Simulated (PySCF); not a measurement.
# SO2 (sulfur dioxide): B2PLYP/STO-6G

Aim: the vertical singlet–triplet gap of SO2 (sulfur dioxide) at B2PLYP/STO-6G, from 2 runs. 

Program for the calculation: PySCF 2.14.0.

20 further runs of the same task are left out: 9 that didn't finish, 11 set aside as unsound or not needed.

**Experimental background.**

In its ground state SO$_2$ is a bent molecule with two equivalent, short S–O bonds of multiple-bond character, whose motions are a symmetric stretch $\nu_1$, a bend $\nu_2$ and an antisymmetric stretch $\nu_3$.

For the ground state, FTIR absorption of 1000 µL/L SO$_2$ in SF$_6$ at about atmospheric pressure has its characteristic peak at $1360$ cm$^{-1}$ [2]. The source calls this the symmetrical stretch [2], but the position is that of $\nu_3$; $\nu_1$ lies well below it. The monomer in its stable site in solid argon at 10 K has $\nu_3$ at $1355.0$ cm$^{-1}$ [3], and the small difference may come from the matrix.

Most of the values here are for the excited $\tilde{C}\,^1B_2$ state. Its 0–0 origin, from rotationally resolved UV spectra of earlier work, is $42573.450 \pm 0.004$ cm$^{-1}$ (uncertainties for this state are $2\sigma$) [1]. This origin includes the change in zero-point energy, which puts it roughly 700 cm$^{-1}$ below the difference between the potential minima. The same earlier work gives $\nu_2 = 377.483 \pm 0.004$ cm$^{-1}$, and a Coriolis-deperturbed fit based on earlier data gives $\nu_1 = 960.047 \pm 0.019$ cm$^{-1}$ [1].

IR-UV double resonance fluorescence in a supersonic jet places the $\nu_3$ fundamental at $212.576 \pm 0.006$ cm$^{-1}$ and the deperturbed levels $(0,0,3)$ and $(0,0,5)$ at $890.943 \pm 0.011$ and $1595.795 \pm 0.013$ cm$^{-1}$ [1]. The step from one to three quanta is thus 678 cm$^{-1}$, more than three times the fundamental, so no harmonic ladder describes this mode. Combination levels include $(0,1,1)$ at $582.196 \pm 0.010$ cm$^{-1}$, also deperturbed, and $(1,0,1)$ at $1261.311 \pm 0.007$ cm$^{-1}$ [1].

The effective rotational constants of the $\tilde{C}$ zero-point level, again from earlier work, are $A = 1.15050 \pm 0.00009$, $B = 0.34751 \pm 0.00005$ and $C = 0.26537 \pm 0.00004$ cm$^{-1}$ [1]. With one quantum of $\nu_3$ they become $1.1474 \pm 0.0016$, $0.3444 \pm 0.0005$ and $0.2614 \pm 0.0004$ cm$^{-1}$ [1].

In the absorption band between 190 and 220 nm, trace SO$_2$ in SF$_6$ has a peak at $205.79$ nm, located from the common zero of first-derivative spectra taken with an excimer lamp [4]. It is a single vibronic feature and not a vertical excitation energy.

Double ionisation of an effusive jet by $40.81$ eV photons, followed by electron and ion coincidences, yields O$_2^+$ + S$^+$ with an onset at about $35.3$ eV and peak intensity at about $36.2$ eV [5]. The channel arises from dication states in the region of $^3B_1$, $^1B_1$ and $^1B_2$, and its onset is well above the thermodynamic threshold for ground-state products [5].

Sources

[1] "Observation of b$_2$ symmetry vibrational levels of the SO$_2$ $\tilde{\mbox{C}}$ $^1$B$_2$ state: Vibrational level staggering, Coriolis interactions, and rotation-vibration constants" (2016, arXiv:1604.06817)
[2] "Electrochemical and Infrared Absorption Spectroscopy Detection of SF6 Decomposition Products" (2017, doi:10.3390/s17112627)
[3] "Structure and IR Spectroscopic Properties of HNCO Complexes with SO2 Isolated in Solid Argon" (2021, doi:10.3390/molecules26216441)
[4] "Application of Excimer Lamp in Quantitative Detection of SF6 Decomposition Component SO2" (2021, doi:10.3390/s21248165)
[5] "Abiotic molecular oxygen production -- ionic pathway from sulphur dioxide" (2021, arXiv:2108.12672)

The runs below aren't set against these values.

**1. The molecule**

SO2: 3 atoms, total charge 0, spin state singlet. SMILES: `O=S=O`. Geometry: relaxed at GFN2-xTB.

Bond lengths: O1–S2 1.434 Å, S2–O3 1.434 Å. Angles: O1–S2–O3 116.4°.

**2. The energy at B2PLYP/STO-6G**

The input, calc.py:

```python
from pyscf import gto, dft, mp

mol = gto.M(
    atom='O -0.970250 0.629650 -0.459050; S 0.280030 0.371410 0.194090; O 0.690220 -1.001060 0.264960',
    spin=0,
    basis='sto-6g',
    max_memory=1860,
    verbose=4,
)

mf = dft.RKS(mol, xc='0.53*HF + 0.47*B88, 0.73*LYP')
mf.grids.level = 5
mf.conv_tol = 1e-10
mf.kernel()
if not mf.converged:
    mf = mf.newton().run(mf.mo_coeff, mf.mo_occ)

pt = mp.MP2(mf, frozen=7).run()
e_final = mf.e_tot + 0.27 * pt.e_corr
print('PT2 part  %.8f' % (0.27 * pt.e_corr))
print(f'total energy: {e_final:.8f} hartree')
```

Started as:

```bash
OMP_NUM_THREADS=1 python calc.py
```

The program printed:

```text
PySCF version 2.14.0

[INPUT] num. atoms = 3
[INPUT] num. electrons = 32
[INPUT] charge = 0
[INPUT] spin (= nelec alpha-beta = 2S) = 0
[INPUT] symmetry False subgroup None
[INPUT] Mole.unit = angstrom
[INPUT] Symbol           X                Y                Z      unit          X                Y                Z       unit  Magmom
[INPUT]  1 O     -0.970250000000   0.629650000000  -0.459050000000 AA   -1.833506772359   1.189866054332  -0.867478777482 Bohr   0.0
[INPUT]  2 S      0.280030000000   0.371410000000   0.194090000000 AA    0.529180006662   0.701863179925   0.366776943517 Bohr   0.0
[INPUT]  3 O      0.690220000000  -1.001060000000   0.264960000000 AA    1.304326765697  -1.891729234257   0.500701833965 Bohr   0.0

nuclear repulsion = 108.356578936616
number of shells = 11
number of NR pGTOs = 114
number of NR cGTOs = 19
basis = sto-6g
ecp = {}

******** <class 'pyscf.dft.rks.RKS'> ********
method = RKS
initial guess = minao
damping factor = 0
level_shift factor = 0
DIIS = <class 'pyscf.scf.diis.CDIIS'>
diis_start_cycle = 1
diis_space = 8
diis_damp = 0
SCF conv_tol = 1e-10
SCF conv_tol_grad = None
SCF max_cycles = 50
direct_scf = True
direct_scf_tol = 1e-13
XC library pyscf.dft.libxc version 7.0.0
    S. Lehtola, C. Steigemann, M. J.T. Oliveira, and M. A.L. Marques.,  SoftwareX 7, 1–5 (2018)
XC functionals = 0.53*HF + 0.47*B88, 0.73*LYP
    A. D. Becke.,  Phys. Rev. A 38, 3098 (1988)
    C. Lee, W. Yang, and R. G. Parr.,  Phys. Rev. B 37, 785 (1988)
    B. Miehlich, A. Savin, H. Stoll, and H. Preuss.,  Chem. Phys. Lett. 157, 200 (1989)
radial grids:
    Treutler-Ahlrichs [JCP 102, 346 (1995); DOI:10.1063/1.469408] (M4) radial grids

becke partition: Becke, JCP 88, 2547 (1988); DOI:10.1063/1.454033
pruning grids: <function nwchem_prune>
grids dens level: 5
symmetrized grids: False
atomic radii adjust function: <function treutler_atomic_radii_adjust>
small_rho_cutoff = 0
Set gradient conv threshold to 1e-05
Initial guess from minao.
tot grids = 129008
init E= -546.793456746894
  HOMO = -0.299206194234145  LUMO = -0.0987806418166075  gap/eV = 5.45386
cycle= 1 E= -545.707722422205  delta_E= 1.09  |g|= 0.798  |ddm|= 3.08
  HOMO = -0.0847516611553225  LUMO = 0.12100632193709  gap/eV = 5.59896
cycle= 2 E= -545.823632208276  delta_E= -0.116  |g|= 0.615  |ddm|= 2.16
  HOMO = -0.201645350870574  LUMO = 0.075659548736966  gap/eV = 7.54585
cycle= 3 E= -545.963742971633  delta_E= -0.14  |g|= 0.0228  |ddm|= 0.943
  HOMO = -0.208408192257966  LUMO = 0.0832704756146185  gap/eV = 7.93698
cycle= 4 E= -545.963987498111  delta_E= -0.000245  |g|= 0.00474  |ddm|= 0.0509
  HOMO = -0.208691173732543  LUMO = 0.0824322576882628  gap/eV = 7.92187
cycle= 5 E= -545.963980909798  delta_E= 6.59e-06  |g|= 0.00716  |ddm|= 0.0145
  HOMO = -0.208815907947757  LUMO = 0.0820511132570054  gap/eV = 7.91489
cycle= 6 E= -545.963996690864  delta_E= -1.58e-05  |g|= 0.000222  |ddm|= 0.00902
  HOMO = -0.208829455029415  LUMO = 0.0820165063358752  gap/eV = 7.91432
cycle= 7 E= -545.963996741929  delta_E= -5.11e-08  |g|= 2.15e-05  |ddm|= 0.00106
  HOMO = -0.208829786658919  LUMO = 0.0820252194433127  gap/eV = 7.91457
cycle= 8 E= -545.963996742397  delta_E= -4.69e-10  |g|= 1.41e-06  |ddm|= 0.00011
  HOMO = -0.208829719261951  LUMO = 0.0820247143577127  gap/eV = 7.91455
cycle= 9 E= -545.963996742398  delta_E= -9.09e-13  |g|= 1.21e-07  |ddm|= 4.62e-06
  HOMO = -0.208829730196773  LUMO = 0.082024670847658  gap/eV = 7.91455
Extra cycle  E= -545.963996742398  delta_E=    0  |g|= 1.02e-07  |ddm|= 3.59e-07
converged SCF energy = -545.963996742398

******** <class 'pyscf.mp.mp2.RMP2'> ********
nocc = 9, nmo = 12
frozen orbitals 7
E(RMP2) = -546.26300737271  E_corr = -0.299010630311898
E(SCS-RMP2) = -546.258641744624  E_corr = -0.294645002225538
E_corr(same-spin) = -0.0740397163254692
E_corr(oppo-spin) = -0.224970913986429
PT2 part  -0.08073287
total energy: -546.04472961 hartree
```

It took 3 s on 1 thread of Arm Neoverse V1, shared host; peak memory 0.19 GiB.

**3. The triplet at the same level**

The input, calc.py:

```python
from pyscf import gto, dft, mp

system = gto.M(
    atom='O -0.970250 0.629650 -0.459050; S 0.280030 0.371410 0.194090; O 0.690220 -1.001060 0.264960',
    basis='sto-6g',
    max_memory=1860,
    spin=2,
    verbose=3,
)

calc0 = dft.UKS(system)
calc0.xc = '0.53*HF + 0.47*B88, 0.73*LYP'
calc0.conv_tol = 1e-10
calc0.grids.level = 5
calc0.kernel()
if not calc0.converged:
    calc0 = calc0.newton().run(calc0.mo_coeff, calc0.mo_occ)

pt = mp.MP2(calc0, frozen=7).run()
energy = calc0.e_tot + 0.27 * pt.e_corr
print('PT2 part  %.8f' % (0.27 * pt.e_corr))
print('E(%s) = %.9f' % ('B2PLYP', energy))
```

Started as:

```bash
OMP_NUM_THREADS=1 python calc.py
```

The program printed:

```text
WARN: HOMO -0.0987806418166071 >= LUMO -0.299206194234146

converged SCF energy = -545.912749895408  <S^2> = 2.0225475  2S+1 = 3.0149942
E(UMP2) = -546.107643179544  E_corr = -0.194893284136374
E(SCS-UMP2) = -546.071608281855  E_corr = -0.158858386446607
PT2 part  -0.05262119
E(B2PLYP) = -545.965371082
```

It took 5.4 s on 1 thread of Arm Neoverse V1, shared host; peak memory 0.2 GiB.

**4. Results**

Level: B2PLYP/STO-6G, 7 core orbitals frozen.

| quantity | value |
| --- | --- |
| singlet: total energy | -546.04473 Eh |
| singlet: dipole moment (SCF part) | 1.71 D |
| singlet: HOMO energy (SCF part's orbitals) | -5.68 eV |
| singlet: LUMO energy (SCF part's orbitals) | 2.23 eV |
| singlet: HOMO–LUMO gap (SCF part's orbitals) | 7.91 eV |
| triplet: total energy | -545.96537 Eh |
| triplet: dipole moment (SCF part) | 1.28 D |
| triplet: HOMO energy (SCF part's orbitals) (highest over α and β) | -4.00 eV |
| triplet: LUMO energy (SCF part's orbitals) (lowest over α and β) | 1.08 eV |
| triplet: ⟨S²⟩ | 2.023 |
| vertical energy of the triplet above the singlet | 2.159 eV |

What this shows: At this shape the triplet lies 2.16 eV (208 kJ/mol) above the singlet. In a minimal basis such a difference can be off by several eV, whatever the method. Mulliken charges (triplet) run from -0.37 on O1 to +0.73 on S2; they depend strongly on the basis.
